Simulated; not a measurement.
# Si2C+ (quartet): correlated methods under varied settings

Aim: run Si2C+ (quartet) at one geometry under a spread of methods and options, and see what each costs and gives.

Program: an electronic-structure code, Gaussian basis. Level of theory: the settings change from run to run. These are calculated values, not measurements.

18 further runs of the same task are left out: 6 that didn't finish, 12 set aside as unsound or not needed.

## 1. The geometry

The geometry is a PBE0/def2-TZVP stationary point (not a proven minimum) of the parent state, kept for this charge and spin.

3 atoms, charge 1, spin multiplicity 4.

Atoms are counted from 1 here; the program's logs count them from 0.

Bond lengths: C1–Si2 1.825 Å, C1–Si3 1.757 Å, Si2–Si3 2.287 Å. Angles: Si2–C1–Si3 79.3°, C1–Si2–Si3 49.0°, C1–Si3–Si2 51.6°.

## 2. BCCD on UHF/cc-pVDZ

in.yaml reads:

```yaml
crystal:
  periodic: [false, false, false]
  atoms:
    - {symbol: C, position_ang: [0.000000, -1.134324, -0.058627]}
    - {symbol: Si, position_ang: [0.000000, 0.227422, 1.155842]}
    - {symbol: Si, position_ang: [0.000000, 0.257669, -1.130771]}
basis:
  gaussian: {orbitals: cc-pVDZ}
total_charge: 1
magnetization: {spin_polarized: true, initial_magnetization: 3}
correlation: {method: bccd, electrons: outside_noble_gas}
scf: {omitted_lower_state_checks: [cluster_reference]}
```

On the command line:

```bash
$ dft run in.yaml --threads 1 --pin off --events-out ev --progress --plain --max-ram 2393MiB
```

Log, shortened:

```text
Functional definition: HF
  name "HF"
  cite "Fock, Z. Phys. 61, 126 (1930) doi:10.1007/BF01340294"
  parent pbe
[...]
503 factors; integrals over basis functions are off by at most 8.2e-4 eV
[...]
mean field -16742.29236419 eV, -615.2678960507 hartree, gradient 3.2e-6 eV, S^2 3.895022; 13 other end points of the search recorded, 0 dependent functions left out
11 core orbitals not correlated: weight in the atoms' cores, before any rotation towards them, 1.000 or more for the frozen orbitals, at most 0.000 for the correlated occupied ones
reference -16742.29236419 eV, -615.2678960507 hartree; 7, 4 occupied and 32, 35 virtual orbitals, 503 factors
second order -6.20303396 eV of doubles, -0.00000000 eV of singles
cycle   1  -6.60583295 eV  change   -4.0e-1 eV  update   1.1e-1
[...]
cycle  15  -7.03482144 eV  change    4.0e-6 eV  update   4.7e-6
Total energy: -16749.32718563 eV, -615.5264209703 hartree
Checks for a lower state left out: cluster_reference
```

Run time: 3.7 s. Hardware: 1 thread of Arm Neoverse V1, shared host.

From the report: ⟨S²⟩ of the determinant 3.895 (pure quartet: 3.75); correlation -7.0348 eV; largest double amplitude 0.09.

## 3. CCSDT(Q)/STO-3G

in.yaml reads:

```yaml
crystal:
  periodic: [false, false, false]
  atoms:
    - {symbol: C, position_ang: [0.000000, -1.134324, -0.058627]}
    - {symbol: Si, position_ang: [0.000000, 0.227422, 1.155842]}
    - {symbol: Si, position_ang: [0.000000, 0.257669, -1.130771]}
basis:
  gaussian: {orbitals: STO-3G}
total_charge: 1
magnetization: {spin_polarized: false, initial_magnetization: 3}
hamiltonian: {xc: {name: PBE0}}
correlation: {method: ccsdt_q, electrons: outside_noble_gas, diis_vectors: 1}
accuracy: high
output: {forces: true}
```

Same command.

Log, shortened:

```text
Functional definition: PBE0
  name "PBE0"
  cite "Adamo & Barone, J. Chem. Phys. 110, 6158 (1999) doi:10.1063/1.478522"
  cite "Perdew, Burke & Ernzerhof, Phys. Rev. Lett. 77, 3865 (1996) doi:10.1103/PhysRevLett.77.3865"
  parent pbe
[...]
426 factors; integrals over basis functions are off by at most 9.1e-9 eV
[...]
mean field -16576.34740014 eV, -609.1695311032 hartree, gradient 8.1e-8 eV, S^2 3.750000; 6 other end points of the search recorded, 0 dependent functions left out
[...]
11 core orbitals not correlated: weight in the atoms' cores, before any rotation towards them, 0.999 or more for the frozen orbitals, at most 0.000 for the correlated occupied ones
reference -16549.77959610 eV, -608.1931823133 hartree; 7, 4 occupied and 5, 8 virtual orbitals, 426 factors
second order -4.23212307 eV of doubles, -0.21968087 eV of singles
cycle   1  -4.33628418 eV  change    1.2e-1 eV  update   1.1e-1
[...]
cycle  86  -5.03480040 eV  change  -1.3e-10 eV  update  3.1e-10
perturbative correction -0.04463200 eV, -0.0016401959 hartree
[...]
Total energy: -16554.85902850 eV, -608.3798480110 hartree
Atom 0 at     0.000000    -1.134324    -0.058627 Å, force    -0.000000    -2.537990     1.017231 eV/Å
Atom 1 at     0.000000     0.227422     1.155842 Å, force     0.000000     0.578078    -0.553102 eV/Å
Atom 2 at     0.000000     0.257669    -1.130771 Å, force     0.000000     1.959912    -0.464130 eV/Å
Dipole moment:    -0.000000     0.278913     0.043400 e Å
```

Wall time 21 s (1 thread of Arm Neoverse V1, shared host); peak memory 0.27 GiB.

From the report: correlation -5.0794 eV; T1 0.019; largest double amplitude 0.16. The orbitals are Kohn-Sham ones, so correlation energy and T1 don't compare with those on Hartree-Fock orbitals.

## 4. CCSDT on ROHF/cc-pVDZ

in.yaml reads:

```yaml
crystal:
  periodic: [false, false, false]
  atoms:
    - {symbol: C, position_ang: [0.000000, -1.134324, -0.058627]}
    - {symbol: Si, position_ang: [0.000000, 0.227422, 1.155842]}
    - {symbol: Si, position_ang: [0.000000, 0.257669, -1.130771]}
basis:
  gaussian: {orbitals: cc-pVDZ}
total_charge: 1
magnetization: {spin_polarized: false, initial_magnetization: 3}
correlation: {method: ccsdt, electrons: outside_noble_gas, diis_vectors: 4}
```

Launched as before.

Log, shortened:

```text
Functional definition: HF
  name "HF"
  cite "Fock, Z. Phys. 61, 126 (1930) doi:10.1007/BF01340294"
  parent pbe
[...]
972 factors; integrals over basis functions are off by at most 1.4e-7 eV
[...]
mean field -16741.89163213 eV, -615.2531694191 hartree, gradient 3.0e-6 eV, S^2 3.750000; 21 other end points of the search recorded, 0 dependent functions left out
[...]
determinant -16741.89163213 eV, -615.2531694191 hartree, with singles and doubles -16749.34072154 eV, -615.5269184055 hartree
determinant -16741.29297937 eV, -615.2311693360 hartree, with singles and doubles -16748.20710680 eV, -615.4852588324 hartree
determinant -16741.12026682 eV, -615.2248222667 hartree, with singles and doubles -16747.98347750 eV, -615.4770406074 hartree
determinant -16741.10636337 eV, -615.2243113244 hartree, with singles and doubles -16747.97325248 eV, -615.4766648446 hartree
[...]
determinant -16738.64699653 eV, -615.1339312599 hartree, with singles and doubles -16746.70559653 eV, -615.4300793478 hartree
determinant -16738.63030743 eV, -615.1333179470 hartree, with singles and doubles -16746.46179445 eV, -615.4211197865 hartree
determinant -16738.53686665 eV, -615.1298840617 hartree, with singles and doubles -16745.73930784 eV, -615.3945688934 hartree
determinant -16738.45965893 eV, -615.1270467302 hartree, with singles and doubles -16745.86592490 eV, -615.3992219844 hartree
11 core orbitals not correlated: weight in the atoms' cores, before any rotation towards them, 1.000 or more for the frozen orbitals, at most 0.000 for the correlated occupied ones
reference -16741.89163213 eV, -615.2531694191 hartree; 7, 4 occupied and 32, 35 virtual orbitals, 972 factors
second order -6.69978650 eV of doubles, -0.20135258 eV of singles
cycle   1  -7.00973998 eV  change   -1.0e-1 eV  update   1.3e-1
[...]
cycle  29  -7.99991018 eV  change    1.3e-7 eV  update   5.4e-7
Total energy: -16749.89154231 eV, -615.5471606958 hartree
```

It took 36 s on 1 thread of Arm Neoverse V1, shared host.

From the report: correlation -7.9999 eV; T1 0.036; largest double amplitude 0.11.

## 5. The runs in one table

| level | correlated | functions | energy (eV) | time |
| --- | --- | --- | --- | --- |
| BCCD on UHF/cc-pVDZ | outside noble gas | 50 | -16749.3272 | 3.7 s |
| CCSDT(Q)/STO-3G (on PBE0 orbitals) | outside noble gas | 23 | -16554.8590 | 21 s |
| CCSDT on ROHF/cc-pVDZ | outside noble gas | 50 | -16749.8915 | 36 s |

## 6. Outcome

| quantity | value |
| --- | --- |
| runs | 3 |
| quickest | BCCD on UHF/cc-pVDZ, 3.7 s |
| slowest | CCSDT on ROHF/cc-pVDZ, 36 s |

In words: Total energies in different bases, with other cores or another treatment of relativity can't be set against each other. CCSDT on ROHF/cc-pVDZ took 10 times as long as BCCD on UHF/cc-pVDZ; the jobs differ in more than the method.
